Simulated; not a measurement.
# BS (doublet): PBE, BLYP, r2SCAN, B97M-V, PBE0, B3LYP, wB97M-V, B2PLYP over vertical spin and charge gaps, def2-QZVPP, part 2 of 3

Gaussian basis; def2-QZVPP, all electrons in the functionals, frozen cores in the correlation of double hybrids and RPA.

## 14. B97M-V, charge 0, doublet

File in.yaml:

```yaml
crystal:
  periodic: [false, false, false]
  atoms:
    - {symbol: B, position_ang: [0.000000, 0.000000, 0.000000]}
    - {symbol: S, position_ang: [0.000000, 0.000000, 1.607700]}
basis:
  gaussian: {orbitals: "def2-QZVPP.json"}
magnetization: {spin_polarized: true, initial_magnetization: 1}
hamiltonian: {xc: {name: B97M-V}}
```

Launch:

```
> dft run in.yaml --threads 1 --pin off --events-out ev --progress --plain --max-ram 2393MiB
```

Log, cut to the lines that bear on the results:

```text
Functional definition: B97M-V
  name "B97M-V"
  cite "Mardirossian & Head-Gordon, J. Chem. Phys. 142, 074111 (2015) doi:10.1063/1.4907719"
  cite "Becke, J. Chem. Phys. 107, 8554 (1997) doi:10.1063/1.475007"
  cite "Vydrov & Van Voorhis, J. Chem. Phys. 133, 244103 (2010) doi:10.1063/1.3521275"
  # Of w^i u^j: cxij and so on, Table III.
[...]
  gx(w, u) = cx00 + cx01*u + cx02*u^2 + (cx10 + cx11*u)*w
[...]
  gos(w, u) = cos00 + cos01*u + cos03*u^3 + cos10*w + cos32*w^3*u^2
[...]
      + integral(e_c_pw_mod_opposite_spin*gos(b97_w_opposite, b97_u_opposite)) + vv10(b, c)
517 factors; their error is unknown
[...]
mean field -11507.98262497 eV, -422.9105610768 hartree, gradient 4.7e-5 eV, S^2 0.770496; 0 other end points of the search recorded, 0 dependent functions left out
reference -11507.98267159 eV, -422.9105627903 hartree; 11, 10 occupied and 116, 117 virtual orbitals, 517 factors
Total energy: -11507.98267159 eV, -422.9105627903 hartree
```

It took 5.5 s on 1 thread of Arm Neoverse V2, shared host.

From the report: ⟨S²⟩ of the determinant 0.770 (pure doublet: 0.75).

## 15. B97M-V, charge 0, quartet

in.yaml: that of step 14 with these lines changed.

```diff
@@ -7,3 +7,3 @@
   gaussian: {orbitals: "def2-QZVPP.json"}
-magnetization: {spin_polarized: true, initial_magnetization: 1}
+magnetization: {spin_polarized: true, initial_magnetization: 3}
 hamiltonian: {xc: {name: B97M-V}}
```

Same command.

Log, cut to the lines that bear on the results:

```text
Functional definition: B97M-V
  name "B97M-V"
  cite "Mardirossian & Head-Gordon, J. Chem. Phys. 142, 074111 (2015) doi:10.1063/1.4907719"
  cite "Becke, J. Chem. Phys. 107, 8554 (1997) doi:10.1063/1.475007"
  cite "Vydrov & Van Voorhis, J. Chem. Phys. 133, 244103 (2010) doi:10.1063/1.3521275"
  # Of w^i u^j: cxij and so on, Table III.
[...]
  gx(w, u) = cx00 + cx01*u + cx02*u^2 + (cx10 + cx11*u)*w
[...]
  gos(w, u) = cos00 + cos01*u + cos03*u^3 + cos10*w + cos32*w^3*u^2
[...]
      + integral(e_c_pw_mod_opposite_spin*gos(b97_w_opposite, b97_u_opposite)) + vv10(b, c)
517 factors; their error is unknown
[...]
mean field -11503.66202591 eV, -422.7517819900 hartree, gradient 2.9e-5 eV, S^2 3.761250; 6 other end points of the search recorded, 0 dependent functions left out
reference -11503.66207643 eV, -422.7517838467 hartree; 12, 9 occupied and 115, 118 virtual orbitals, 517 factors
Total energy: -11503.66207643 eV, -422.7517838467 hartree
```

Run time: 20 s. Hardware: 1 thread of Arm Neoverse V2, shared host; peak memory 0.25 GiB.

From the report: ⟨S²⟩ of the determinant 3.761 (pure quartet: 3.75).

From charge 0, doublet: +99.6 kcal/mol.

## 16. B97M-V, charge 1, singlet

in.yaml: that of step 15 with these lines changed.

```diff
@@ -7,3 +7,4 @@
   gaussian: {orbitals: "def2-QZVPP.json"}
-magnetization: {spin_polarized: true, initial_magnetization: 3}
+total_charge: 1
+magnetization: {spin_polarized: true, initial_magnetization: 0}
 hamiltonian: {xc: {name: B97M-V}}
```

Same command.

Log, cut to the lines that bear on the results:

```text
Functional definition: B97M-V
  name "B97M-V"
  cite "Mardirossian & Head-Gordon, J. Chem. Phys. 142, 074111 (2015) doi:10.1063/1.4907719"
  cite "Becke, J. Chem. Phys. 107, 8554 (1997) doi:10.1063/1.475007"
  cite "Vydrov & Van Voorhis, J. Chem. Phys. 133, 244103 (2010) doi:10.1063/1.3521275"
  # Of w^i u^j: cxij and so on, Table III.
[...]
  gx(w, u) = cx00 + cx01*u + cx02*u^2 + (cx10 + cx11*u)*w
[...]
  gos(w, u) = cos00 + cos01*u + cos03*u^3 + cos10*w + cos32*w^3*u^2
[...]
      + integral(e_c_pw_mod_opposite_spin*gos(b97_w_opposite, b97_u_opposite)) + vv10(b, c)
517 factors; their error is unknown
[...]
mean field -11496.73817360 eV, -422.4973351107 hartree, gradient 6.1e-6 eV, S^2 0.298280; 17 other end points of the search recorded, 0 dependent functions left out
reference -11496.73822063 eV, -422.4973368390 hartree; 10, 10 occupied and 117, 117 virtual orbitals, 517 factors
Total energy: -11496.73822063 eV, -422.4973368390 hartree
```

It took 43 s on 1 thread of Arm Neoverse V2, shared host; peak memory 0.28 GiB.

From the report: ⟨S²⟩ of the determinant 0.298 (pure singlet: 0.00).

From charge 0, doublet: +259.3 kcal/mol.

## 17. B97M-V, charge 1, triplet

in.yaml: that of step 16 with these lines changed.

```diff
@@ -8,3 +8,3 @@
 total_charge: 1
-magnetization: {spin_polarized: true, initial_magnetization: 0}
+magnetization: {spin_polarized: true, initial_magnetization: 2}
 hamiltonian: {xc: {name: B97M-V}}
```

Launched as before.

Log, cut to the lines that bear on the results:

```text
Functional definition: B97M-V
  name "B97M-V"
  cite "Mardirossian & Head-Gordon, J. Chem. Phys. 142, 074111 (2015) doi:10.1063/1.4907719"
  cite "Becke, J. Chem. Phys. 107, 8554 (1997) doi:10.1063/1.475007"
  cite "Vydrov & Van Voorhis, J. Chem. Phys. 133, 244103 (2010) doi:10.1063/1.3521275"
  # Of w^i u^j: cxij and so on, Table III.
[...]
  gx(w, u) = cx00 + cx01*u + cx02*u^2 + (cx10 + cx11*u)*w
[...]
  gos(w, u) = cos00 + cos01*u + cos03*u^3 + cos10*w + cos32*w^3*u^2
[...]
      + integral(e_c_pw_mod_opposite_spin*gos(b97_w_opposite, b97_u_opposite)) + vv10(b, c)
517 factors; their error is unknown
[...]
mean field -11496.67608748 eV, -422.4950534881 hartree, gradient 6.7e-5 eV, S^2 2.009028; 1 other end points of the search recorded, 0 dependent functions left out
reference -11496.67613794 eV, -422.4950553425 hartree; 11, 9 occupied and 116, 118 virtual orbitals, 517 factors
Total energy: -11496.67613794 eV, -422.4950553425 hartree
```

It took 9 s on 1 thread of Arm Neoverse V2, shared host.

From the report: ⟨S²⟩ of the determinant 2.009 (pure triplet: 2.00).

From charge 0, doublet: +260.7 kcal/mol.

## 18. PBE0, charge 0, doublet

File in.yaml:

```yaml
crystal:
  periodic: [false, false, false]
  atoms:
    - {symbol: B, position_ang: [0.000000, 0.000000, 0.000000]}
    - {symbol: S, position_ang: [0.000000, 0.000000, 1.607700]}
basis:
  gaussian: {orbitals: "def2-QZVPP.json"}
magnetization: {spin_polarized: true, initial_magnetization: 1}
hamiltonian: {xc: {name: PBE0}}
output: {orbitals: {seedname: orbitals}}
```

Launched as before.

Log, cut to the lines that bear on the results:

```text
Functional definition: PBE0
  name "PBE0"
  cite "Adamo & Barone, J. Chem. Phys. 110, 6158 (1999) doi:10.1063/1.478522"
  cite "Perdew, Burke & Ernzerhof, Phys. Rev. Lett. 77, 3865 (1996) doi:10.1103/PhysRevLett.77.3865"
  parent pbe
[...]
565 factors; their error is unknown
[...]
mean field -11505.66799290 eV, -422.8254999172 hartree, gradient 3.6e-5 eV, S^2 0.768854; 0 other end points of the search recorded, 0 dependent functions left out
reference -11505.66801742 eV, -422.8255008183 hartree; 11, 10 occupied and 116, 117 virtual orbitals, 565 factors
Total energy: -11505.66801742 eV, -422.8255008183 hartree
```

Wall time 2.1 s (1 thread of Arm Neoverse V2, shared host).

From the report: ⟨S²⟩ of the determinant 0.769 (pure doublet: 0.75).

## 19. PBE0, charge 0, quartet

in.yaml: that of step 18 with these lines changed.

```diff
@@ -7,3 +7,3 @@
   gaussian: {orbitals: "def2-QZVPP.json"}
-magnetization: {spin_polarized: true, initial_magnetization: 1}
+magnetization: {spin_polarized: true, initial_magnetization: 3}
 hamiltonian: {xc: {name: PBE0}}
```

Same command.

Log, cut to the lines that bear on the results:

```text
Functional definition: PBE0
  name "PBE0"
  cite "Adamo & Barone, J. Chem. Phys. 110, 6158 (1999) doi:10.1063/1.478522"
  cite "Perdew, Burke & Ernzerhof, Phys. Rev. Lett. 77, 3865 (1996) doi:10.1103/PhysRevLett.77.3865"
  parent pbe
[...]
565 factors; their error is unknown
[...]
mean field -11501.57929239 eV, -422.6752429448 hartree, gradient 1.6e-5 eV, S^2 3.760675; 4 other end points of the search recorded, 0 dependent functions left out
reference -11501.57931959 eV, -422.6752439444 hartree; 12, 9 occupied and 115, 118 virtual orbitals, 565 factors
Total energy: -11501.57931959 eV, -422.6752439444 hartree
```

Run time: 7 s. Hardware: 1 thread of Arm Neoverse V2, shared host.

From the report: ⟨S²⟩ of the determinant 3.761 (pure quartet: 3.75).

From charge 0, doublet: +94.3 kcal/mol.

## 20. PBE0, charge 1, singlet

in.yaml: that of step 19 with these lines changed.

```diff
@@ -7,3 +7,4 @@
   gaussian: {orbitals: "def2-QZVPP.json"}
-magnetization: {spin_polarized: true, initial_magnetization: 3}
+total_charge: 1
+magnetization: {spin_polarized: true, initial_magnetization: 0}
 hamiltonian: {xc: {name: PBE0}}
```

Launched as before.

Log, cut to the lines that bear on the results:

```text
Functional definition: PBE0
  name "PBE0"
  cite "Adamo & Barone, J. Chem. Phys. 110, 6158 (1999) doi:10.1063/1.478522"
  cite "Perdew, Burke & Ernzerhof, Phys. Rev. Lett. 77, 3865 (1996) doi:10.1103/PhysRevLett.77.3865"
  parent pbe
[...]
565 factors; their error is unknown
[...]
mean field -11494.28893351 eV, -422.4073271975 hartree, gradient 3.0e-6 eV, S^2 0.821223; 7 other end points of the search recorded, 0 dependent functions left out
reference -11494.28895911 eV, -422.4073281384 hartree; 10, 10 occupied and 117, 117 virtual orbitals, 565 factors
Total energy: -11494.28895911 eV, -422.4073281384 hartree
```

It took 13 s on 1 thread of Arm Neoverse V2, shared host; peak memory 0.25 GiB.

From the report: ⟨S²⟩ of the determinant 0.821 (pure singlet: 0.00). The determinant is far from a pure spin state, so its energy mixes those of several spin states (harmless only where they are near-degenerate, as at dissociation).

From charge 0, doublet: +262.4 kcal/mol.

## 21. PBE0, charge 1, triplet

in.yaml: that of step 20 with these lines changed.

```diff
@@ -8,3 +8,3 @@
 total_charge: 1
-magnetization: {spin_polarized: true, initial_magnetization: 0}
+magnetization: {spin_polarized: true, initial_magnetization: 2}
 hamiltonian: {xc: {name: PBE0}}
```

Same command.

Log, cut to the lines that bear on the results:

```text
Functional definition: PBE0
  name "PBE0"
  cite "Adamo & Barone, J. Chem. Phys. 110, 6158 (1999) doi:10.1063/1.478522"
  cite "Perdew, Burke & Ernzerhof, Phys. Rev. Lett. 77, 3865 (1996) doi:10.1103/PhysRevLett.77.3865"
  parent pbe
[...]
565 factors; their error is unknown
[...]
mean field -11494.39035947 eV, -422.4110545329 hartree, gradient 7.0e-5 eV, S^2 2.007711; 0 other end points of the search recorded, 0 dependent functions left out
reference -11494.39038566 eV, -422.4110554953 hartree; 11, 9 occupied and 116, 118 virtual orbitals, 565 factors
Total energy: -11494.39038566 eV, -422.4110554953 hartree
```

Wall time 2.2 s (1 thread of Arm Neoverse V2, shared host).

From the report: ⟨S²⟩ of the determinant 2.008 (pure triplet: 2.00).

From charge 0, doublet: +260.1 kcal/mol.

## 22. B3LYP, charge 0, doublet

File in.yaml:

```yaml
crystal:
  periodic: [false, false, false]
  atoms:
    - {symbol: B, position_ang: [0.000000, 0.000000, 0.000000]}
    - {symbol: S, position_ang: [0.000000, 0.000000, 1.607700]}
basis:
  gaussian: {orbitals: "def2-QZVPP.json"}
magnetization: {spin_polarized: true, initial_magnetization: 1}
hamiltonian: {xc: {name: B3LYP}}
```

Launched as before.

Log, cut to the lines that bear on the results:

```text
Functional definition: B3LYP
  name "B3LYP"
  cite "Stephens, Devlin, Chabalowski & Frisch, J. Phys. Chem. 98, 11623 (1994) doi:10.1021/j100096a001"
  cite "Becke, Phys. Rev. A 38, 3098 (1988) doi:10.1103/PhysRevA.38.3098"
  cite "Lee, Yang & Parr, Phys. Rev. B 37, 785 (1988) doi:10.1103/PhysRevB.37.785"
  cite "Vosko, Wilk & Nusair, Can. J. Phys. 58, 1200 (1980) doi:10.1139/p80-159"
[...]
540 factors; their error is unknown
[...]
mean field -11511.04649039 eV, -423.0231560541 hartree, gradient 4.2e-5 eV, S^2 0.760878; 0 other end points of the search recorded, 0 dependent functions left out
reference -11511.04666989 eV, -423.0231626507 hartree; 11, 10 occupied and 116, 117 virtual orbitals, 540 factors
Total energy: -11511.04666989 eV, -423.0231626507 hartree
```

It took 2.2 s on 1 thread of Arm Neoverse V2, shared host.

From the report: ⟨S²⟩ of the determinant 0.761 (pure doublet: 0.75).

## 23. B3LYP, charge 0, quartet

in.yaml: that of step 22 with these lines changed.

```diff
@@ -7,3 +7,3 @@
   gaussian: {orbitals: "def2-QZVPP.json"}
-magnetization: {spin_polarized: true, initial_magnetization: 1}
+magnetization: {spin_polarized: true, initial_magnetization: 3}
 hamiltonian: {xc: {name: B3LYP}}
```

Same command.

Log, cut to the lines that bear on the results:

```text
Functional definition: B3LYP
  name "B3LYP"
  cite "Stephens, Devlin, Chabalowski & Frisch, J. Phys. Chem. 98, 11623 (1994) doi:10.1021/j100096a001"
  cite "Becke, Phys. Rev. A 38, 3098 (1988) doi:10.1103/PhysRevA.38.3098"
  cite "Lee, Yang & Parr, Phys. Rev. B 37, 785 (1988) doi:10.1103/PhysRevB.37.785"
  cite "Vosko, Wilk & Nusair, Can. J. Phys. 58, 1200 (1980) doi:10.1139/p80-159"
[...]
540 factors; their error is unknown
[...]
mean field -11506.79684087 eV, -422.8669843149 hartree, gradient 4.6e-6 eV, S^2 3.756679; 4 other end points of the search recorded, 0 dependent functions left out
reference -11506.79702253 eV, -422.8669909909 hartree; 12, 9 occupied and 115, 118 virtual orbitals, 540 factors
Total energy: -11506.79702253 eV, -422.8669909909 hartree
```

It took 8.5 s on 1 thread of Arm Neoverse V2, shared host.

From the report: ⟨S²⟩ of the determinant 3.757 (pure quartet: 3.75).

From charge 0, doublet: +98.0 kcal/mol.

## 24. B3LYP, charge 1, singlet

in.yaml: that of step 23 with these lines changed.

```diff
@@ -7,3 +7,4 @@
   gaussian: {orbitals: "def2-QZVPP.json"}
-magnetization: {spin_polarized: true, initial_magnetization: 3}
+total_charge: 1
+magnetization: {spin_polarized: true, initial_magnetization: 0}
 hamiltonian: {xc: {name: B3LYP}}
```

Same command.

Log, cut to the lines that bear on the results:

```text
Functional definition: B3LYP
  name "B3LYP"
  cite "Stephens, Devlin, Chabalowski & Frisch, J. Phys. Chem. 98, 11623 (1994) doi:10.1021/j100096a001"
  cite "Becke, Phys. Rev. A 38, 3098 (1988) doi:10.1103/PhysRevA.38.3098"
  cite "Lee, Yang & Parr, Phys. Rev. B 37, 785 (1988) doi:10.1103/PhysRevB.37.785"
  cite "Vosko, Wilk & Nusair, Can. J. Phys. 58, 1200 (1980) doi:10.1139/p80-159"
[...]
540 factors; their error is unknown
[...]
mean field -11499.70331380 eV, -422.6063020031 hartree, gradient 5.5e-6 eV, S^2 0.615216; 7 other end points of the search recorded, 0 dependent functions left out
reference -11499.70349824 eV, -422.6063087814 hartree; 10, 10 occupied and 117, 117 virtual orbitals, 540 factors
Total energy: -11499.70349824 eV, -422.6063087814 hartree
```

Wall time 13 s (1 thread of Arm Neoverse V2, shared host); peak memory 0.25 GiB.

From the report: ⟨S²⟩ of the determinant 0.615 (pure singlet: 0.00). The determinant is far from a pure spin state, so its energy mixes those of several spin states (harmless only where they are near-degenerate, as at dissociation).

From charge 0, doublet: +261.6 kcal/mol.

## 25. B3LYP, charge 1, triplet

in.yaml: that of step 24 with these lines changed.

```diff
@@ -8,3 +8,3 @@
 total_charge: 1
-magnetization: {spin_polarized: true, initial_magnetization: 0}
+magnetization: {spin_polarized: true, initial_magnetization: 2}
 hamiltonian: {xc: {name: B3LYP}}
```

Launched as before.

Log, cut to the lines that bear on the results:

```text
Functional definition: B3LYP
  name "B3LYP"
  cite "Stephens, Devlin, Chabalowski & Frisch, J. Phys. Chem. 98, 11623 (1994) doi:10.1021/j100096a001"
  cite "Becke, Phys. Rev. A 38, 3098 (1988) doi:10.1103/PhysRevA.38.3098"
  cite "Lee, Yang & Parr, Phys. Rev. B 37, 785 (1988) doi:10.1103/PhysRevB.37.785"
  cite "Vosko, Wilk & Nusair, Can. J. Phys. 58, 1200 (1980) doi:10.1139/p80-159"
[...]
540 factors; their error is unknown
[...]
mean field -11499.72929648 eV, -422.6072568491 hartree, gradient 3.3e-5 eV, S^2 2.004828; 0 other end points of the search recorded, 0 dependent functions left out
reference -11499.72948114 eV, -422.6072636353 hartree; 11, 9 occupied and 116, 118 virtual orbitals, 540 factors
Total energy: -11499.72948114 eV, -422.6072636353 hartree
```

Run time: 2.6 s. Hardware: 1 thread of Arm Neoverse V2, shared host.

From the report: ⟨S²⟩ of the determinant 2.005 (pure triplet: 2.00).

From charge 0, doublet: +261.0 kcal/mol.

[end of part 2 of 3]
